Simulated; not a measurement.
# CHAlP (doublet): correlated methods under varied settings at a displaced geometry (v1)

Aim: run CHAlP (doublet) at one geometry under a spread of methods and options, and see what each costs and gives.

The runs use an electronic-structure code, Gaussian basis; the settings change from run to run.

18 further runs of the same task are left out: 6 that didn't finish, 12 set aside as unsound or not needed. Runs told in other sessions of the task aren't counted.

## 1. What is computed

The geometry is a PBE0/def2-TZVP stationary point (not a proven minimum) with its atoms shifted at random (size 0.040 Å).

4 atoms, charge 0, spin multiplicity 2.

Atoms are counted from 1 here; the program's logs count them from 0.

Bond lengths: Al1–C3 1.761 Å, Al1–H4 1.584 Å, P2–C3 1.619 Å. Angles: C3–Al1–H4 179.2°, Al1–C3–P2 175.2°.

## 2. BCCD on UHF/cc-pVDZ

Input file in.yaml:

```yaml
crystal:
  periodic: [false, false, false]
  atoms:
    - {symbol: Al, position_ang: [0.002337, -0.001845, -0.888276]}
    - {symbol: P, position_ang: [0.001504, -0.017987, 2.488389]}
    - {symbol: C, position_ang: [0.049468, 0.041323, 0.871125]}
    - {symbol: H, position_ang: [-0.053309, -0.021491, -2.471238]}
basis:
  gaussian: {orbitals: cc-pVDZ}
magnetization: {spin_polarized: true, initial_magnetization: 1}
correlation: {method: bccd, electrons: outside_noble_gas, diis_vectors: 4}
scf: {lower_state_search: light}
```

Launch:

```
$ dft run in.yaml --threads 1 --pin off --events-out ev --progress --plain --max-ram 2393MiB
```

The log of the run:

```text
Functional definition: HF
  name "HF"
  cite "Fock, Z. Phys. 61, 126 (1930) doi:10.1007/BF01340294"
  parent pbe
  exchange = exact_x
  correlation = 0
551 factors; integrals over basis functions are off by at most 1.1e-3 eV
mean field evaluation 1: about -16895.1878 eV, gradient 1.9e1 eV
mean field evaluation 2: about -16895.1929 eV, gradient 1.9e1 eV
mean field evaluation 4: about -16897.7135 eV, gradient 2.9e0 eV
mean field evaluation 8: about -16898.0136 eV, gradient 5.7e-1 eV
mean field evaluation 16: about -16898.2065 eV, gradient 1.3e-2 eV
mean field evaluation 32: about -16898.2096 eV, gradient 1.9e-6 eV
mean field evaluation 64: about -16898.2075 eV, gradient 2.1e-2 eV
mean field evaluation 96: about -16897.8563 eV, gradient 1.4e0 eV
mean field evaluation 128: about -16897.9457 eV, gradient 2.3e-1 eV
mean field evaluation 160: about -16898.1971 eV, gradient 3.9e-1 eV
mean field evaluation 192: about -16898.2095 eV, gradient 6.4e-3 eV
mean field evaluation 224: about -16898.2054 eV, gradient 2.9e-1 eV
mean field evaluation 256: about -16896.5167 eV, gradient 1.3e1 eV
mean field evaluation 288: about -16898.2064 eV, gradient 8.5e-4 eV
mean field evaluation 320: about -16896.1151 eV, gradient 4.5e-1 eV
mean field evaluation 352: about -16896.3500 eV, gradient 4.0e-2 eV
mean field evaluation 384: about -16892.9801 eV, gradient 1.2e1 eV
mean field evaluation 416: about -16890.8117 eV, gradient 1.1e1 eV
mean field evaluation 448: about -16894.5249 eV, gradient 4.1e-1 eV
mean field evaluation 480: about -16894.8719 eV, gradient 3.9e0 eV
mean field evaluation 512: about -16896.0802 eV, gradient 2.6e-2 eV
mean field evaluation 544: about -16894.5564 eV, gradient 1.2e-1 eV
mean field evaluation 576: about -16894.8801 eV, gradient 2.5e-1 eV
mean field evaluation 608: about -16894.8999 eV, gradient 1.6e0 eV
mean field evaluation 640: about -16897.9970 eV, gradient 2.3e0 eV
mean field evaluation 672: about -16897.5729 eV, gradient 2.6e0 eV
mean field evaluation 704: about -16897.8903 eV, gradient 5.2e-1 eV
mean field evaluation 736: about -16896.1553 eV, gradient 1.1e-2 eV
mean field evaluation 768: about -16896.0794 eV, gradient 1.6e-3 eV
mean field evaluation 800: about -16894.9835 eV, gradient 7.1e0 eV
mean field evaluation 832: about -16896.0770 eV, gradient 1.4e-1 eV
mean field evaluation 864: about -16896.0800 eV, gradient 6.5e-2 eV
mean field evaluation 896: about -16896.0776 eV, gradient 8.3e-2 eV
mean field evaluation 928: about -16896.0801 eV, gradient 8.5e-3 eV
mean field evaluation 960: about -16894.2666 eV, gradient 2.2e-1 eV
mean field evaluation 992: about -16894.2698 eV, gradient 8.6e-1 eV
mean field evaluation 1024: about -16894.2691 eV, gradient 2.4e-1 eV
mean field evaluation 1056: about -16894.4880 eV, gradient 8.4e-1 eV
mean field evaluation 1088: about -16898.2085 eV, gradient 1.2e-1 eV
mean field -16898.20955815 eV, -620.9977472441 hartree, gradient 4.7e-9 eV, S^2 1.377128; 19 other end points of the search recorded, 0 dependent functions left out
determinant -16898.20955815 eV, -620.9977472441 hartree, with singles and doubles -16906.47898285 eV, -621.3016429966 hartree
determinant -16898.20636404 eV, -620.9976298629 hartree, with singles and doubles -16906.47612952 eV, -621.3015381386 hartree
determinant -16896.35013785 eV, -620.9294148085 hartree, with singles and doubles -16904.82931948 eV, -621.2410189861 hartree
determinant -16896.15527097 eV, -620.9222535826 hartree, with singles and doubles -16904.95191560 eV, -621.2455243105 hartree
determinant -16896.08008616 eV, -620.9194905920 hartree, with singles and doubles -16903.55743764 eV, -621.1942781906 hartree
determinant -16896.08006070 eV, -620.9194896564 hartree, with singles and doubles -16903.55741164 eV, -621.1942772351 hartree
determinant -16896.08004874 eV, -620.9194892170 hartree, with singles and doubles -16903.55743406 eV, -621.1942780589 hartree
determinant -16896.07685455 eV, -620.9193718323 hartree, with singles and doubles -16903.55596743 eV, -621.1942241615 hartree
determinant -16896.07683765 eV, -620.9193712114 hartree, with singles and doubles -16903.55596796 eV, -621.1942241809 hartree
determinant -16898.20955815 eV, -620.9977472441 hartree, with singles and doubles -16906.49672988 eV, -621.3022951880 hartree
determinant -16898.20636404 eV, -620.9976298629 hartree, with singles and doubles -16906.49386518 eV, -621.3021899122 hartree
11 core orbitals not correlated: weight in the atoms' cores, before any rotation towards them, 1.000 or more for the frozen orbitals, at most 0.000 for the correlated occupied ones
reference -16898.20955815 eV, -620.9977472441 hartree; 7, 6 occupied and 37, 38 virtual orbitals, 551 factors
second order -6.84697701 eV of doubles, -0.00000000 eV of singles
cycle   1  -8.23863214 eV  change    4.9e-2 eV  update   5.6e-2
cycle   2  -8.29860336 eV  change   -6.0e-2 eV  update   2.0e-2
cycle   3  -8.27247814 eV  change    2.6e-2 eV  update   1.6e-2
cycle   4  -8.26253685 eV  change    9.9e-3 eV  update   1.0e-2
cycle   5  -8.26525422 eV  change   -2.7e-3 eV  update   6.2e-3
cycle   6  -8.26217240 eV  change    3.1e-3 eV  update   3.3e-3
cycle   7  -8.26293494 eV  change   -7.6e-4 eV  update   1.6e-3
cycle   8  -8.26223156 eV  change    7.0e-4 eV  update   8.9e-4
cycle   9  -8.26246037 eV  change   -2.3e-4 eV  update   5.4e-4
cycle  10  -8.26232867 eV  change    1.3e-4 eV  update   3.3e-4
cycle  11  -8.26215245 eV  change    1.8e-4 eV  update   1.8e-4
cycle  12  -8.26218100 eV  change   -2.9e-5 eV  update   1.1e-4
cycle  13  -8.26214160 eV  change    3.9e-5 eV  update   8.0e-5
cycle  14  -8.26215415 eV  change   -1.3e-5 eV  update   5.9e-5
cycle  15  -8.26214981 eV  change    4.3e-6 eV  update   4.6e-5
cycle  16  -8.26214414 eV  change    5.7e-6 eV  update   3.8e-5
cycle  17  -8.26213858 eV  change    5.6e-6 eV  update   3.3e-5
cycle  18  -8.26212293 eV  change    1.6e-5 eV  update   3.0e-5
cycle  19  -8.26211764 eV  change    5.3e-6 eV  update   2.8e-5
cycle  20  -8.26211295 eV  change    4.7e-6 eV  update   2.7e-5
cycle  21  -8.26211265 eV  change    3.0e-7 eV  update   2.7e-5
cycle  22  -8.26211242 eV  change    2.3e-7 eV  update   2.7e-5
cycle  23  -8.26211280 eV  change   -3.8e-7 eV  update   2.7e-5
cycle  24  -8.26211437 eV  change   -1.6e-6 eV  update   2.7e-5
cycle  25  -8.26211351 eV  change    8.6e-7 eV  update   2.7e-5
cycle  26  -8.26211408 eV  change   -5.7e-7 eV  update   2.7e-5
cycle  27  -8.26211280 eV  change    1.3e-6 eV  update   2.7e-5
cycle  28  -8.26211305 eV  change   -2.5e-7 eV  update   2.6e-5
cycle  29  -8.26211752 eV  change   -4.5e-6 eV  update   2.6e-5
cycle  30  -8.26212447 eV  change   -6.9e-6 eV  update   2.5e-5
cycle  31  -8.26214755 eV  change   -2.3e-5 eV  update   2.5e-5
cycle  32  -8.26216810 eV  change   -2.1e-5 eV  update   2.3e-5
cycle  33  -8.26214373 eV  change    2.4e-5 eV  update   2.2e-5
cycle  34  -8.26261302 eV  change   -4.7e-4 eV  update   2.0e-5
cycle  35  -8.26250806 eV  change    1.0e-4 eV  update   6.6e-5
cycle  36  -8.26249220 eV  change    1.6e-5 eV  update   5.3e-5
cycle  37  -8.26228295 eV  change    2.1e-4 eV  update   5.1e-5
cycle  38  -8.26223303 eV  change    5.0e-5 eV  update   2.6e-5
cycle  39  -8.26226466 eV  change   -3.2e-5 eV  update   1.9e-5
cycle  40  -8.26221534 eV  change    4.9e-5 eV  update   2.2e-5
cycle  41  -8.26183784 eV  change    3.8e-4 eV  update   1.6e-5
cycle  42  -8.26191744 eV  change   -8.0e-5 eV  update   3.7e-5
cycle  43  -8.26222996 eV  change   -3.1e-4 eV  update   2.7e-5
cycle  44  -8.26217433 eV  change    5.6e-5 eV  update   1.6e-5
cycle  45  -8.26201115 eV  change    1.6e-4 eV  update   7.8e-6
cycle  46  -8.26212356 eV  change   -1.1e-4 eV  update   1.4e-5
cycle  47  -8.26212561 eV  change   -2.1e-6 eV  update   1.8e-6
Total energy: -16906.47168376 eV, -621.3013747601 hartree
```

Run time: 34 s. Hardware: 1 thread of Arm Neoverse V2, shared host.

From the report: ⟨S²⟩ of the determinant 1.377 (pure doublet: 0.75); correlation -8.2621 eV; largest double amplitude 0.07. 

## 3. MP2 on UHF/cc-pVDZ

in.yaml: that of step 2 with these lines changed.

```diff
@@ -10,3 +10,4 @@
 magnetization: {spin_polarized: true, initial_magnetization: 1}
-correlation: {method: bccd, electrons: outside_noble_gas, diis_vectors: 4}
+correlation: {method: mp2, electrons: valence}
+accuracy: high
 scf: {lower_state_search: light}
```

Launched as before.

The log of the run:

```text
Functional definition: HF
  name "HF"
  cite "Fock, Z. Phys. 61, 126 (1930) doi:10.1007/BF01340294"
  parent pbe
  exchange = exact_x
  correlation = 0
1108 factors; integrals over basis functions are off by at most 3.4e-9 eV
mean field evaluation 1: about -16895.1861 eV, gradient 1.9e1 eV
mean field evaluation 2: about -16895.1928 eV, gradient 1.9e1 eV
mean field evaluation 4: about -16897.7136 eV, gradient 2.9e0 eV
mean field evaluation 8: about -16898.0135 eV, gradient 5.7e-1 eV
mean field evaluation 16: about -16898.2060 eV, gradient 1.3e-2 eV
mean field evaluation 32: about -16898.2096 eV, gradient 4.3e-4 eV
mean field evaluation 64: about -16898.2099 eV, gradient 1.6e-2 eV
mean field evaluation 96: about -16898.2102 eV, gradient 8.4e-3 eV
mean field evaluation 128: about -16898.2096 eV, gradient 4.7e-3 eV
mean field evaluation 160: about -16898.2081 eV, gradient 3.1e-1 eV
mean field -16898.20964407 eV, -620.9977504016 hartree, gradient 2.0e-8 eV, S^2 1.377130; 9 other end points of the search recorded, 0 dependent functions left out
11 core orbitals not correlated: weight in the atoms' cores, before any rotation towards them, 1.000 or more for the frozen orbitals, at most 0.000 for the correlated occupied ones
reference -16898.20964407 eV, -620.9977504016 hartree; 7, 6 occupied and 37, 38 virtual orbitals, 1108 factors
second order -6.84699974 eV of doubles, -0.00000000 eV of singles
Total energy: -16905.05664381 eV, -621.2493730011 hartree
```

Run time: 7.5 s. Hardware: 1 thread of Arm Neoverse V2, shared host.

From the report: ⟨S²⟩ of the determinant 1.377 (pure doublet: 0.75). The determinant of MP2 (⟨S²⟩ 1.38) is far from a pure spin state, so its energy mixes those of several spin states; that is harmless only where they are near-degenerate.

## 4. CCSD on UHF/cc-pVDZ

in.yaml: that of step 3 with these lines changed.

```diff
@@ -10,4 +10,4 @@
 magnetization: {spin_polarized: true, initial_magnetization: 1}
-correlation: {method: mp2, electrons: valence}
-accuracy: high
+hamiltonian: {pseudopotentials: {relativity: scalar}}
+correlation: {method: ccsd, electrons: valence}
 scf: {lower_state_search: light}
```

Same command.

The log of the run:

```text
Functional definition: HF
  name "HF"
  cite "Fock, Z. Phys. 61, 126 (1930) doi:10.1007/BF01340294"
  parent pbe
  exchange = exact_x
  correlation = 0
551 factors; integrals over basis functions are off by at most 1.1e-3 eV
mean field evaluation 1: about -16926.1560 eV, gradient 1.9e1 eV
mean field evaluation 2: about -16926.1611 eV, gradient 1.9e1 eV
mean field evaluation 4: about -16928.6777 eV, gradient 2.9e0 eV
mean field evaluation 8: about -16928.9789 eV, gradient 5.7e-1 eV
mean field evaluation 16: about -16929.1733 eV, gradient 1.3e-2 eV
mean field evaluation 32: about -16929.1764 eV, gradient 7.6e-5 eV
mean field evaluation 64: about -16929.1704 eV, gradient 2.5e-1 eV
mean field evaluation 96: about -16928.3543 eV, gradient 5.6e-1 eV
mean field evaluation 128: about -16928.8927 eV, gradient 2.8e-1 eV
mean field evaluation 160: about -16928.9180 eV, gradient 2.5e-1 eV
mean field evaluation 192: about -16928.8839 eV, gradient 5.3e-1 eV
mean field evaluation 224: about -16929.1753 eV, gradient 5.3e-2 eV
mean field evaluation 256: about -16929.1732 eV, gradient 3.4e-2 eV
mean field evaluation 288: about -16928.7781 eV, gradient 1.8e0 eV
mean field evaluation 320: about -16924.9392 eV, gradient 1.2e1 eV
mean field evaluation 352: about -16927.0818 eV, gradient 4.5e-1 eV
mean field evaluation 384: about -16927.3258 eV, gradient 1.5e-2 eV
mean field evaluation 416: about -16925.4241 eV, gradient 3.9e0 eV
mean field evaluation 448: about -16926.2894 eV, gradient 2.0e0 eV
mean field evaluation 480: about -16925.0272 eV, gradient 2.4e0 eV
mean field evaluation 512: about -16926.5893 eV, gradient 2.9e0 eV
mean field evaluation 544: about -16925.7911 eV, gradient 4.3e0 eV
mean field evaluation 576: about -16925.6667 eV, gradient 3.9e0 eV
mean field evaluation 608: about -16925.6379 eV, gradient 2.1e0 eV
mean field evaluation 640: about -16928.9653 eV, gradient 4.7e-1 eV
mean field evaluation 672: about -16928.9135 eV, gradient 2.3e-1 eV
mean field evaluation 704: about -16927.1473 eV, gradient 3.7e-1 eV
mean field evaluation 736: about -16927.0481 eV, gradient 1.5e-1 eV
mean field evaluation 768: about -16927.0491 eV, gradient 1.3e-2 eV
mean field evaluation 800: about -16927.0465 eV, gradient 1.6e-3 eV
mean field evaluation 832: about -16927.0485 eV, gradient 6.4e-2 eV
mean field evaluation 864: about -16926.1164 eV, gradient 3.3e0 eV
mean field evaluation 896: about -16927.0493 eV, gradient 7.4e-2 eV
mean field evaluation 928: about -16925.3580 eV, gradient 2.2e0 eV
mean field evaluation 960: about -16925.2512 eV, gradient 2.5e-1 eV
mean field evaluation 992: about -16926.0755 eV, gradient 3.3e0 eV
mean field evaluation 1024: about -16925.4922 eV, gradient 2.3e-1 eV
mean field evaluation 1056: about -16925.4931 eV, gradient 8.7e-3 eV
mean field evaluation 1088: about -16929.1737 eV, gradient 3.1e-1 eV
mean field evaluation 1120: about -16927.0490 eV, gradient 5.4e-2 eV
mean field evaluation 1152: about -16927.3258 eV, gradient 1.7e-3 eV
mean field evaluation 1184: about -16925.3750 eV, gradient 3.9e-1 eV
mean field evaluation 1216: about -16925.0555 eV, gradient 3.0e0 eV
mean field evaluation 1248: about -16927.0482 eV, gradient 4.4e0 eV
mean field evaluation 1280: about -16926.5091 eV, gradient 1.5e0 eV
mean field evaluation 1312: about -16927.0460 eV, gradient 9.6e-4 eV
mean field evaluation 1344: about -16925.5277 eV, gradient 1.7e-2 eV
mean field evaluation 1376: about -16927.3196 eV, gradient 3.1e-2 eV
mean field -16929.17638813 eV, -622.1357572558 hartree, gradient 3.5e-9 eV, S^2 1.379584; 20 other end points of the search recorded, 0 dependent functions left out
determinant -16929.17638813 eV, -622.1357572558 hartree, with singles and doubles -16937.44910754 eV, -622.4397740868 hartree
determinant -16929.17318904 eV, -622.1356396917 hartree, with singles and doubles -16937.44625875 eV, -622.4396693955 hartree
determinant -16927.32576690 eV, -622.0677481800 hartree, with singles and doubles -16935.80893462 eV, -622.3794988437 hartree
determinant -16927.12892896 eV, -622.0605145190 hartree, with singles and doubles -16935.93106762 eV, -622.3839871488 hartree
determinant -16927.04920053 eV, -622.0575845534 hartree, with singles and doubles -16934.53023987 eV, -622.3325076783 hartree
determinant -16927.04916478 eV, -622.0575832398 hartree, with singles and doubles -16934.53020788 eV, -622.3325065027 hartree
determinant -16927.04595621 eV, -622.0574653270 hartree, with singles and doubles -16934.52876682 eV, -622.3324535447 hartree
determinant -16929.17638813 eV, -622.1357572558 hartree, with singles and doubles -16937.46699585 eV, -622.4404314700 hartree
determinant -16929.17318904 eV, -622.1356396917 hartree, with singles and doubles -16937.46413870 eV, -622.4403264718 hartree
11 core orbitals not correlated: weight in the atoms' cores, before any rotation towards them, 1.000 or more for the frozen orbitals, at most 0.000 for the correlated occupied ones
reference -16929.17638813 eV, -622.1357572558 hartree; 7, 6 occupied and 37, 38 virtual orbitals, 551 factors
second order -6.84843891 eV of doubles, -0.00000000 eV of singles
cycle   1  -8.29060825 eV  change   -5.3e-7 eV  update   4.1e-6
Total energy: -16937.46699638 eV, -622.4404314894 hartree
Relativity: scalar
```

Wall time 32 s (1 thread of Arm Neoverse V2, shared host).

From the report: ⟨S²⟩ of the determinant 1.380 (pure doublet: 0.75); correlation -8.2906 eV; T1 0.077; largest double amplitude 0.10. The determinant of CCSD (⟨S²⟩ 1.38) is far from a pure spin state, so its energy mixes those of several spin states; that is harmless only where they are near-degenerate.

## 5. CISD/def2-SVPD

Input file in.yaml:

```yaml
crystal:
  periodic: [false, false, false]
  atoms:
    - {symbol: Al, position_ang: [0.002337, -0.001845, -0.888276]}
    - {symbol: P, position_ang: [0.001504, -0.017987, 2.488389]}
    - {symbol: C, position_ang: [0.049468, 0.041323, 0.871125]}
    - {symbol: H, position_ang: [-0.053309, -0.021491, -2.471238]}
basis:
  gaussian: {orbitals: def2-SVPD}
magnetization: {spin_polarized: false, initial_magnetization: 1}
correlation: {active_space: {ras: {orbitals: [6, 1, 58], electrons: 13, max_holes: 2, max_particles: 2}, fixed_orbitals: true}}
scf: {lower_state_search: off}
```

The command is unchanged.

The log of the run:

```text
Functional definition: HF
  name "HF"
  cite "Fock, Z. Phys. 61, 126 (1930) doi:10.1007/BF01340294"
  parent pbe
  exchange = exact_x
  correlation = 0
these checks for a lower state are left out or cut short: stability, starts, cluster_reference, orbital_swaps, neighbouring_geometries, increment
708 factors; integrals over basis functions are off by at most 8.0e-4 eV
mean field evaluation 1: about -16889.5010 eV, gradient 2.6e1 eV
mean field evaluation 2: about -16889.5155 eV, gradient 2.6e1 eV
mean field evaluation 4: about -16891.8455 eV, gradient 3.6e0 eV
mean field evaluation 8: about -16891.9201 eV, gradient 4.0e-1 eV
mean field evaluation 16: about -16891.9218 eV, gradient 1.5e-2 eV
mean field evaluation 32: about -16891.9232 eV, gradient 1.6e-2 eV
mean field -16891.92418377 eV, -620.7667639963 hartree, gradient 2.7e-6 eV, S^2 0.750000; 0 other end points of the search recorded, 0 dependent functions left out
reference -16891.92418377 eV, -620.7667639963 hartree; 18, 17 occupied and 58, 59 virtual orbitals, 708 factors
state -16899.91335505 eV, -621.0603606254 hartree
Total energy: -16899.91335505 eV, -621.0603606254 hartree
Checks for a lower state left out: stability, starts, cluster_reference, orbital_swaps, neighbouring_geometries, increment
```

It took 29 s on 1 thread of Arm Neoverse V2, shared host; peak memory 0.3 GiB.

From the report: 314,831 determinants.

## 6. The runs in one table

```
                               level         correlated  functions  energy (eV)   time
                 BCCD on UHF/cc-pVDZ  outside noble gas         55  -16906.4717   34 s
                  MP2 on UHF/cc-pVDZ            valence         55  -16905.0566  7.5 s
CCSD on UHF/cc-pVDZ (relativity set)            valence         55  -16937.4670   32 s
                      CISD/def2-SVPD  outside noble gas         76  -16899.9134   29 s
```

## 7. What came out

| quantity | value |
| --- | --- |
| runs | 4 |
| quickest | MP2 on UHF/cc-pVDZ, 7.5 s |
| slowest | BCCD on UHF/cc-pVDZ, 34 s |

**Reading.** Total energies in different bases, with other cores or another treatment of relativity can't be set against each other. BCCD on UHF/cc-pVDZ took 5 times as long as MP2 on UHF/cc-pVDZ; the jobs differ in more than the method.
